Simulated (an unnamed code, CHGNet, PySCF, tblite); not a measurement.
Lattice parameter a of diamond-structure Si: levels of theory against measurement

Reference value: 5.421 Å (measured, static lattice: zero-point anharmonic expansion removed; as tabulated in Mejia-Rodriguez and Trickey (2018), arXiv:1807.09216).

```csv
level (code),value (Å)
GFN2-xTB (tblite),5.390
CHGNet-r²SCAN,5.441
LDA (unnamed code),5.402
PBE (unnamed code),(withheld)
PBE-D3(BJ) (unnamed code),5.421
r²SCAN+rVV10 (unnamed code),5.436
B3LYP (VWN-RPA form) (unnamed code),(withheld)
HSE06 (unnamed code),5.440
PBE0 (unnamed code),5.436
Hartree–Fock (unnamed code),(withheld)
MP2 (PySCF),5.403 ± 0.02
```

**Question.** What belongs in the gaps?

**Answer.** 
- PBE (unnamed code), value (Å): 5.470
- B3LYP (VWN-RPA form) (unnamed code), value (Å): 5.486
- Hartree–Fock (unnamed code), value (Å): 5.506

Errors against the reference: GFN2-xTB -0.57 %, CHGNet-r²SCAN +0.37 %, LDA -0.35 %, PBE +0.90 %, PBE-D3(BJ) 0.00 %, r²SCAN+rVV10 +0.28 %, B3LYP (VWN-RPA form) +1.20 %, HSE06 +0.35 %, PBE0 +0.28 %, Hartree–Fock +1.57 %, MP2 -0.33 %.

Once the reference is moved by up to 0.11 % (a margin picked here for doubts on the reference and the settings) and values within 0.10 % count as equal, the nearest can be PBE-D3(BJ) (0.00 %), r²SCAN+rVV10 (+0.28 %) or PBE0 (+0.28 %). MP2 (-0.33 %) can be the nearest too, since its bar of ± 0.02 Å takes in the reference. Farthest off among them: Hartree–Fock (+1.57 %). Within 2 %: GFN2-xTB, CHGNet-r²SCAN, LDA, PBE, PBE-D3(BJ), r²SCAN+rVV10, B3LYP (VWN-RPA form), HSE06, PBE0, Hartree–Fock, MP2.

A ± on a computed value is a rough bar: the spread of its extrapolation, a floor set from checks against published values, or a statistical error. GFN2-xTB: the method was fitted mainly to molecules. GFN2-xTB: the run uses a supercell at the zone centre in place of a k mesh. Cutoffs and k meshes differ between the levels. The unnamed code's density-functional and Hartree–Fock values are scalar-relativistic unless marked +SOC, with PAW data made under PBE.

Machine-learned potentials (CHGNet-r²SCAN) are trained on DFT data: a solid inside that data is no test of them.

Differences are worked out from the printed values.
